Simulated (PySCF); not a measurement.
# NEVPT2(12,10)/STO-3G run of CH2S (methanethial)

Aim: the vertical ionisation energy of CH2S (methanethial) at NEVPT2(12,10)/STO-3G, from 2 runs. 

The calculation is run with PySCF 2.14.0.

15 further runs of the same task are left out: 7 that didn't finish, 8 set aside as unsound or not needed.

**Experimental background.**

Thioformaldehyde, $\mathrm{H_2CS}$: gas-phase measurements on the free molecule

The rotational constants of the ground vibrational state are the best established values. For the main isotopologue, made by pyrolysis of trimethylene sulfide, a combined fit of rotational and infrared data in Watson's S reduction gives $(B+C)/2 = 17175.74627 \pm 0.00015$ MHz, $(B-C)/4 = 261.624045 \pm 0.000017$ MHz and $A-(B+C)/2 = 274437.607 \pm 0.011$ MHz [2]. Uncertainties here and below are one standard deviation where they come from the fits. The separate constants are $A_0 = 291613.34$, $B_0 = 17698.994$ and $C_0 = 16652.498$ MHz [1].

For $\mathrm{H_2C^{34}S}$, $(B+C)/2$ is $16882.91166 \pm 0.00011$ MHz and $A-(B+C)/2$ is $274729.46 \pm 0.19$ MHz [2]. $\mathrm{H_2{}^{13}CS}$ has $B_0 = 16998.786$ and $C_0 = 16031.192$ MHz, and HDCS has $A_0 = 202715.3$, $B_0 = 16110.811$ and $C_0 = 14891.548$ MHz [1].

One shift is decisive when these constants are set beside a calculated geometry. The equilibrium constants are larger than the ground-state ones, by about 1 % in $A$ and about half a percent in $B$ and $C$, which is far more than the experimental uncertainty.

Four fundamentals of the main isotopologue come from the combined fit, which treats their upper states as interacting [2]:
- $\nu_4$ (out-of-plane bend): $990.182588 \pm 0.000019$ cm$^{-1}$
- $\nu_6$ ($\mathrm{CH_2}$ rock): $991.020207 \pm 0.000019$ cm$^{-1}$
- $\nu_3$ (C=S stretch): $1059.205183 \pm 0.000017$ cm$^{-1}$
- $\nu_2$ ($\mathrm{CH_2}$ bend): $1455.495737 \pm 0.000025$ cm$^{-1}$

The $\nu_4$ and $\nu_6$ levels lie only 0.84 cm$^{-1}$ apart, so a calculation can easily reverse their order.

The $\mathrm{CH_2}$ stretches, quoted from earlier infrared work, are at 2971.03 cm$^{-1}$ ($\nu_1$, symmetric) and 3024.62 cm$^{-1}$ ($\nu_5$, antisymmetric) [2]. Harmonic values for these two modes lie higher, by roughly 4 to 5 %.

Hyperfine structure in the rotational spectrum of $\mathrm{H_2C^{33}S}$ gives the $^{33}$S quadrupole coupling constants $\chi_{aa} = -11.889 \pm 0.012$, $\chi_{bb} = 49.967 \pm 0.016$ and $\chi_{cc} = -38.078 \pm 0.016$ MHz [1]. The tensor is traceless, so only two of the three are independent.

Two effective structures agree within their uncertainties. The $r_{I,\epsilon}$ fit to ground-state moments of inertia of several isotopologues gives $r(\mathrm{CS}) = 161.025 \pm 0.030$ pm, $r(\mathrm{CH}) = 109.246 \pm 0.021$ pm and an H–C–S angle of $121.562 \pm 0.012^\circ$ [1]. An earlier substitution structure, quoted in the same paper, has $161.08 \pm 0.09$ pm, $109.25 \pm 0.09$ pm and $121.57 \pm 0.03^\circ$ [1]. Neither is an equilibrium geometry.

The dipole moment, which lies along the $a$ axis, is 1.6491 D, a value that both papers take from earlier work [1][2].

The least secure value is $\nu_4$ of $\mathrm{H_2C^{34}S}$, $990.02140 \pm 0.00011$ cm$^{-1}$, obtained from Coriolis perturbations in the rotational spectrum [2]. The energies of the other three excited states were estimated and held fixed in that analysis [2]. The quoted uncertainty therefore depends on those estimates, and the true one is probably larger.

Sources

[1] "Laboratory spectroscopic study of isotopic thioformaldehyde, H$_{2}$CS, and determination of its equilibrium structure" (2018, arXiv:1812.01554)
[2] "Rotational spectroscopy of the thioformaldehyde isotopologues H$_2$CS and H$_2$C$^{34}$S in four interacting excited vibrational states and an account on the rotational spectrum of thioketene, H$_2$CCS" (2023, arXiv:2309.08992)

The runs below aren't set against these values.

## Step 1: The system as given

CH2S has 4 atoms, charge 0, and is taken as a singlet. As SMILES, `C=S`. Geometry: relaxed at PBE0-D4/def2-TZVP.

Bond lengths: C1–S2 1.599 Å, C1–H3 1.090 Å, C1–H4 1.090 Å. Angles: S2–C1–H3 122.2°, S2–C1–H4 122.2°, H3–C1–H4 115.6°.

## Step 2: The energy at NEVPT2(12,10)/STO-3G

Input file input.py:

```python
import numpy
from pyscf import gto, scf, mp, mcscf, mrpt

mol = gto.M(
    atom=[
    ('C', (-0.096100, -0.033540, -0.040190)),
    ('S', (1.308390, 0.456540, 0.547110)),
    ('H', (-0.972060, -0.177290, 0.593080)),
    ('H', (-0.240220, -0.245710, -1.100000)),
],
    max_memory=1860,
    basis='sto-3g',
    verbose=3,
)

hf = scf.RHF(mol)
hf.conv_tol = 1e-10
hf.kernel()
if not hf.converged:
    hf = hf.newton().run(hf.mo_coeff, hf.mo_occ)

pt = mp.MP2(scf.addons.convert_to_uhf(hf)).run()
noons, natorbs = mcscf.addons.make_natural_orbitals(pt)
print('natural occupations', numpy.round(noons[:40], 4))
cas = mcscf.CASSCF(hf, 10, 12)
cas.fix_spin_(ss=0.0)
cas.natorb = True
cas.kernel(natorbs)
e_pt2 = mrpt.NEVPT(cas).kernel()
e_final = cas.e_tot + e_pt2
print('E(%s) = %.9f' % ('NEVPT2', e_final))
```

Command:

```sh
OMP_NUM_THREADS=1 python input.py
```

What it wrote:

```text
converged SCF energy = -431.670270076997
E(UMP2) = -431.777973797744  E_corr = -0.10770372074723
E(SCS-UMP2) = -431.783844091908  E_corr = -0.113574014910698
natural occupations [2.     2.     2.     2.     2.     2.     1.9974 1.9964 1.9888 1.9874
 1.9734 1.9284 0.0752 0.0272 0.0135 0.0124]
CASSCF energy = -431.803106856980
CASCI E = -431.803106856980  E(CI) = -31.2043813295206  S^2 = 0.0000000
Sr    (-1)',   E = -0.00000000000000
Si    (+1)',   E = -0.00025824374861
Sijrs (0)  ,   E = 0.00000000000000
Sijr  (+1) ,   E = -0.00000000000000
Srsi  (-1) ,   E = -0.00000000000000
Srs   (-2) ,   E = 0.00000000000000
Sij   (+2) ,   E = -0.00043052372538
Sir   (0)' ,   E = -0.00000000000000
Nevpt2 Energy = -0.000688767473990
E(NEVPT2) = -431.803795624
```

Wall time 24 s (1 thread of Arm Neoverse V2, shared host); peak memory 0.16 GiB.

## Step 3: The doublet cation at the same level

Input file start.xyz:

```xyz
4
CH2S
C     -0.096100    -0.033540    -0.040190
S      1.308390     0.456540     0.547110
H     -0.972060    -0.177290     0.593080
H     -0.240220    -0.245710    -1.100000
```

Input file job.py:

```python
import numpy
from pyscf import gto, scf, mp, mcscf, mrpt

mol = gto.M(
    atom='start.xyz',
    basis='sto-3g',
    spin=1,
    verbose=4,
    max_memory=1860,
    charge=1,
)

hf = mol.ROHF()
hf.conv_tol = 1e-10
hf.kernel()
if not hf.converged:
    hf = hf.newton().run(hf.mo_coeff, hf.mo_occ)

pt = mp.MP2(scf.addons.convert_to_uhf(hf)).run()
noons, natorbs = mcscf.addons.make_natural_orbitals(pt)
print('natural occupations', numpy.round(noons[:40], 4))
cas = mcscf.CASSCF(hf, 10, 11)
cas.fix_spin_(ss=0.75)
cas.natorb = True
cas.kernel(natorbs)
e_pt2 = mrpt.NEVPT(cas).kernel()
e_tot = cas.e_tot + e_pt2
print('E = %.10f Eh' % e_tot)
```

Command:

```sh
OMP_NUM_THREADS=1 python job.py
```

What it wrote:

```text
PySCF version 2.14.0

[INPUT] num. atoms = 4
[INPUT] num. electrons = 23
[INPUT] charge = 1
[INPUT] spin (= nelec alpha-beta = 2S) = 1
[INPUT] symmetry False subgroup None
[INPUT] Mole.unit = angstrom
[INPUT] Symbol           X                Y                Z      unit          X                Y                Z       unit  Magmom
[INPUT]  1 C     -0.096100000000  -0.033540000000  -0.040190000000 AA   -0.181602680571  -0.063381414218  -0.075948092946 Bohr   0.0
[INPUT]  2 S      1.308390000000   0.456540000000   0.547110000000 AA    2.472498764120   0.862735564909   1.033888060011 Bohr   0.0
[INPUT]  3 H     -0.972060000000  -0.177290000000   0.593080000000 AA   -1.836927176645  -0.335029544624   1.120758769957 Bohr   0.0
[INPUT]  4 H     -0.240220000000  -0.245710000000  -1.100000000000 AA   -0.453950009643  -0.464324606067  -2.078698737022 Bohr   0.0

nuclear repulsion = 45.0283019022881
number of shells = 10
number of NR pGTOs = 48
number of NR cGTOs = 16
basis = sto-3g
ecp = {}

[... 37 lines left out ...]
converged SCF energy = -431.466414815379
[... 32 lines left out ...]
sorting_mo_energy = False
[... 20 lines left out ...]
1-step CASSCF converged in   3 macro ( 27 JK   7 micro) steps
[... 3 lines left out ...]
Natural orbital (expansion on meta-Lowdin AOs) in CAS space
[... 25 lines left out ...]
CASSCF energy = -431.591401046078
[... 7 lines left out ...]
Natural orbital (expansion on meta-Lowdin AOs) in CAS space
[... 33 lines left out ...]
Nevpt2 Energy = -0.000860712303196
E = -431.5922617584 Eh
```

Run time: 27 s. Hardware: 1 thread of Arm Neoverse V2, shared host; peak memory 0.16 GiB.

## Step 4: Results

Level: NEVPT2(12,10)/STO-3G.

| quantity | value |
| --- | --- |
| singlet CH2S: total energy | -431.80380 Eh |
| singlet CH2S: dipole moment (Hartree–Fock density) | 0.87 D |
| singlet CH2S: HOMO energy (Hartree–Fock orbitals) | -6.56 eV |
| singlet CH2S: LUMO energy (Hartree–Fock orbitals) | 5.81 eV |
| singlet CH2S: HOMO–LUMO gap (Hartree–Fock orbitals) | 12.37 eV |
| doublet cation: total energy | -431.59226 Eh |
| vertical ionisation energy (to the doublet cation) | 5.756 eV |

The vertical ionisation energy comes to 5.76 eV (555 kJ/mol). In a minimal basis such a difference can be off by several eV, whatever the method. Mulliken charges (singlet CH2S) of the mean-field density run from -0.23 on C1 to +0.11 on S2. Mulliken charges (doublet cation) of the mean-field density run from -0.11 on C1 to +0.69 on S2; they depend strongly on the basis.
